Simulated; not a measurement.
# NH₃ (singlet): correlated methods under varied settings at distance N1–H4 = 1.012 Å

Aim: run NH₃ (singlet) at one geometry under a spread of methods and options, and see what each costs and gives.

Computed with an electronic-structure code, Gaussian basis. Level: the settings change from run to run.

15 further runs of the same task are left out: 2 for a known fault of the program, 10 that didn't finish, 3 set aside as unsound or not needed.

**1. The geometry**

The geometry derives from a PBE0/def2-TZVP stationary point (not a proven minimum). One bond is set to the value named and the two fragments are kept rigid.

4 atoms, charge 0, spin multiplicity 1.

Atoms are counted from 1 here; the program's logs count them from 0.

Bond lengths: N1–H2 1.012 Å, N1–H3 1.012 Å, N1–H4 1.012 Å. Angles: H2–N1–H3 107.1°, H2–N1–H4 107.1°, H3–N1–H4 107.1°.

**2. MP2 on RHF/6-31G**

in.yaml reads:

```yaml
crystal:
  periodic: [false, false, false]
  atoms:
    - {symbol: N, position_ang: [0.000346, -0.000071, -0.066679]}
    - {symbol: H, position_ang: [0.938533, 0.012953, 0.313733]}
    - {symbol: H, position_ang: [-0.482601, 0.808210, 0.305505]}
    - {symbol: H, position_ang: [-0.460745, -0.820176, 0.307354]}
basis:
  gaussian: {orbitals: 6-31G}
magnetization: {spin_polarized: false}
correlation: {method: mp2, electrons: outside_noble_gas}
```

Run with:

```sh
dft run in.yaml --threads 1 --pin off --events-out ev --progress --plain --max-ram 2393MiB
```

Log:

```text
Functional definition: HF
  name "HF"
  cite "Fock, Z. Phys. 61, 126 (1930) doi:10.1007/BF01340294"
  parent pbe
  exchange = exact_x
  correlation = 0
228 factors; integrals over basis functions are off by at most 2.9e-4 eV
mean field evaluation 1: about -1526.8363 eV, gradient 2.6e1 eV
mean field evaluation 2: about -1526.8335 eV, gradient 2.6e1 eV
mean field evaluation 4: about -1528.2233 eV, gradient 1.3e0 eV
mean field evaluation 8: about -1528.2289 eV, gradient 6.7e-4 eV
mean field -1528.22885322 eV, -56.1613744852 hartree, gradient 1.5e-6 eV, S^2 0.000000; 0 other end points of the search recorded, 0 dependent functions left out
1 core orbitals not correlated: weight in the atoms' cores, before any rotation towards them, 1.000 or more for the frozen orbitals, at most 0.000 for the correlated occupied ones
reference -1528.22885322 eV, -56.1613744852 hartree; 4, 4 occupied and 10, 10 virtual orbitals, 228 factors
second order -3.15049386 eV of doubles, -0.00000000 eV of singles
Total energy: -1531.37934708 eV, -56.2771529989 hartree
```

Run time: 0.06 s. Hardware: 1 thread of Arm Neoverse V2, shared host.

**3. CCSD(T) on RHF/pcseg-2**

Changes to in.yaml since step 2:

```diff
@@ -8,4 +8,4 @@
 basis:
-  gaussian: {orbitals: 6-31G}
+  gaussian: {orbitals: pcseg-2}
 magnetization: {spin_polarized: false}
-correlation: {method: mp2, electrons: outside_noble_gas}
+correlation: {method: ccsd_t, electrons: outside_noble_gas}
```

Launched as before.

Log (excerpt; [...] marks lines left out):

```text
Functional definition: HF
  name "HF"
  cite "Fock, Z. Phys. 61, 126 (1930) doi:10.1007/BF01340294"
  parent pbe
[...]
408 factors; integrals over basis functions are off by at most 8.5e-4 eV
[...]
mean field -1529.78920313 eV, -56.2187162868 hartree, gradient 2.6e-6 eV, S^2 0.000000; 0 other end points of the search recorded, 0 dependent functions left out
1 core orbitals not correlated: weight in the atoms' cores, before any rotation towards them, 1.000 or more for the frozen orbitals, at most 0.000 for the correlated occupied ones
reference -1529.78920313 eV, -56.2187162868 hartree; 4, 4 occupied and 67, 67 virtual orbitals, 408 factors
second order -6.33951981 eV of doubles, -0.00000000 eV of singles
cycle   1  -6.52781968 eV  change   -1.9e-1 eV  update   4.0e-2
[...]
cycle   9  -6.67868665 eV  change    3.2e-6 eV  update   2.8e-6
perturbative correction -0.20191268 eV, -0.0074201540 hartree
Total energy: -1536.66980246 eV, -56.4715736481 hartree
```

Run time: 0.57 s. Hardware: 1 thread of Arm Neoverse V2, shared host.

From the report: correlation -6.8806 eV; T1 0.007; largest double amplitude 0.04.

**4. BCCD(T) on UHF/STO-3G**

Changes to in.yaml since step 3:

```diff
@@ -8,4 +8,5 @@
 basis:
-  gaussian: {orbitals: pcseg-2}
-magnetization: {spin_polarized: false}
-correlation: {method: ccsd_t, electrons: outside_noble_gas}
+  gaussian: {orbitals: STO-3G}
+magnetization: {spin_polarized: true, initial_magnetization: 0}
+correlation: {method: bccd_t, electrons: outside_noble_gas}
+output: {forces: true}
```

Launched as before.

Log (excerpt; [...] marks lines left out):

```text
Functional definition: HF
  name "HF"
  cite "Fock, Z. Phys. 61, 126 (1930) doi:10.1007/BF01340294"
  parent pbe
[...]
100 factors; integrals over basis functions are off by at most 7.5e-6 eV
[...]
mean field -1508.97955364 eV, -55.4539757731 hartree, gradient 9.7e-7 eV, S^2 0.000000; 0 other end points of the search recorded, 0 dependent functions left out
1 core orbitals not correlated: weight in the atoms' cores, before any rotation towards them, 1.000 or more for the frozen orbitals, at most 0.000 for the correlated occupied ones
reference -1508.97955364 eV, -55.4539757731 hartree; 4, 4 occupied and 3, 3 virtual orbitals, 100 factors
second order -1.27576657 eV of doubles, -0.00000000 eV of singles
cycle   1  -1.60186434 eV  change   -3.3e-1 eV  update   3.8e-2
[...]
cycle   7  -1.75727890 eV  change   -3.5e-6 eV  update   4.5e-6
perturbative correction -0.00339520 eV, -0.0001247713 hartree
[...]
Total energy: -1510.74022774 eV, -55.5186793529 hartree
Atom 0 at     0.000346    -0.000071    -0.066679 Å, force     0.018316    -0.003757    -3.525144 eV/Å
Atom 1 at     0.938533     0.012953     0.313733 Å, force     1.881859     0.026603     1.184823 eV/Å
Atom 2 at    -0.482601     0.808210     0.305505 Å, force    -0.972033     1.623632     1.168304 eV/Å
Atom 3 at    -0.460745    -0.820176     0.307354 Å, force    -0.928142    -1.646478     1.172017 eV/Å
Dipole moment:    -0.001870     0.000384     0.360015 e Å
```

Run time: 0.21 s. Hardware: 1 thread of Arm Neoverse V2, shared host.

From the report: ⟨S²⟩ of the determinant 0.000 (pure singlet: 0.00); correlation -1.7607 eV; largest double amplitude 0.07.

**5. CISD/aug-cc-pVDZ**

Changes to in.yaml since step 4:

```diff
@@ -8,5 +8,3 @@
 basis:
-  gaussian: {orbitals: STO-3G}
-magnetization: {spin_polarized: true, initial_magnetization: 0}
-correlation: {method: bccd_t, electrons: outside_noble_gas}
-output: {forces: true}
+  gaussian: {orbitals: aug-cc-pVDZ}
+correlation: {active_space: {ras: {orbitals: [4, 0, 45], electrons: 8, max_holes: 2, max_particles: 2}, fixed_orbitals: true}}
```

The command is unchanged.

Log:

```text
Functional definition: HF
  name "HF"
  cite "Fock, Z. Phys. 61, 126 (1930) doi:10.1007/BF01340294"
  parent pbe
  exchange = exact_x
  correlation = 0
479 factors; integrals over basis functions are off by at most 7.9e-4 eV
mean field evaluation 1: about -1527.4371 eV, gradient 3.1e1 eV
mean field evaluation 2: about -1527.4367 eV, gradient 3.1e1 eV
mean field evaluation 4: about -1529.4152 eV, gradient 1.6e0 eV
mean field evaluation 8: about -1529.4268 eV, gradient 6.5e-4 eV
mean field -1529.42679973 eV, -56.2053982074 hartree, gradient 2.6e-6 eV, S^2 0.000000; 0 other end points of the search recorded, 0 dependent functions left out
reference -1529.42679973 eV, -56.2053982074 hartree; 5, 5 occupied and 45, 45 virtual orbitals, 479 factors
state -1534.99643156 eV, -56.4100784019 hartree
Total energy: -1534.99643156 eV, -56.4100784019 hartree
```

It took 0.72 s on 1 thread of Arm Neoverse V2, shared host.

From the report: 22,585 determinants.

**6. BCCD(T) on UHF/6-31++G****

Changes to in.yaml since step 5:

```diff
@@ -8,3 +8,6 @@
 basis:
-  gaussian: {orbitals: aug-cc-pVDZ}
-correlation: {active_space: {ras: {orbitals: [4, 0, 45], electrons: 8, max_holes: 2, max_particles: 2}, fixed_orbitals: true}}
+  gaussian: {orbitals: "6-31++G**"}
+magnetization: {spin_polarized: true, initial_magnetization: 0}
+correlation: {method: bccd_t, electrons: outside_noble_gas}
+accuracy: high
+output: {forces: true}
```

The command is unchanged.

Log (excerpt; [...] marks lines left out):

```text
Functional definition: HF
  name "HF"
  cite "Fock, Z. Phys. 61, 126 (1930) doi:10.1007/BF01340294"
  parent pbe
[...]
765 factors; integrals over basis functions are off by at most 2.9e-9 eV
[...]
mean field -1529.29827295 eV, -56.2006749353 hartree, gradient 1.3e-8 eV, S^2 0.000000; 1 other end points of the search recorded, 0 dependent functions left out
1 core orbitals not correlated: weight in the atoms' cores, before any rotation towards them, 1.000 or more for the frozen orbitals, at most 0.000 for the correlated occupied ones
reference -1529.29827295 eV, -56.2006749353 hartree; 4, 4 occupied and 32, 32 virtual orbitals, 765 factors
second order -5.21918818 eV of doubles, -0.00000000 eV of singles
cycle   1  -5.47760490 eV  change   -2.6e-1 eV  update   4.0e-2
[...]
cycle  19  -5.61120585 eV  change   9.1e-11 eV  update  2.1e-10
perturbative correction -0.11475605 eV, -0.0042172070 hartree
[...]
Total energy: -1535.02423484 eV, -56.4111001537 hartree
Atom 0 at     0.000346    -0.000071    -0.066679 Å, force     0.000141    -0.000027    -0.025887 eV/Å
Atom 1 at     0.938533     0.012953     0.313733 Å, force     0.118173     0.001597     0.009239 eV/Å
Atom 2 at    -0.482601     0.808210     0.305505 Å, force    -0.060531     0.101605     0.008207 eV/Å
Atom 3 at    -0.460745    -0.820176     0.307354 Å, force    -0.057783    -0.103174     0.008440 eV/Å
Dipole moment:    -0.001958     0.000402     0.377077 e Å
```

It took 4 s on 1 thread of Arm Neoverse V2, shared host.

From the report: ⟨S²⟩ of the determinant 0.000 (pure singlet: 0.00); correlation -5.7260 eV; largest double amplitude 0.04.

**7. All runs side by side**

Where basis and cores are those of an earlier FCI/6-31G run (-1531.7785 eV), and the state is the same kind, the miss against it is given.

```tsv
level	correlated	functions	energy (eV)	from FCI (meV)	time
MP2 on RHF/6-31G	outside noble gas	15	-1531.3793	399.2	0.06 s
CCSD(T) on RHF/pcseg-2	outside noble gas	72	-1536.6698		0.57 s
BCCD(T) on UHF/STO-3G	outside noble gas	8	-1510.7402		0.21 s
CISD/aug-cc-pVDZ	valence	50	-1534.9964		0.72 s
BCCD(T) on UHF/6-31++G**	outside noble gas	37	-1535.0242		4 s
```

**8. What came out**

| quantity | value |
| --- | --- |
| runs | 5 |
| quickest | MP2 on RHF/6-31G, 0.06 s |
| slowest | BCCD(T) on UHF/6-31++G**, 4 s |

Total energies in different bases, with other cores or another treatment of relativity can't be set against each other. BCCD(T) on UHF/6-31++G** took 67 times as long as MP2 on RHF/6-31G; the jobs differ in more than the method.
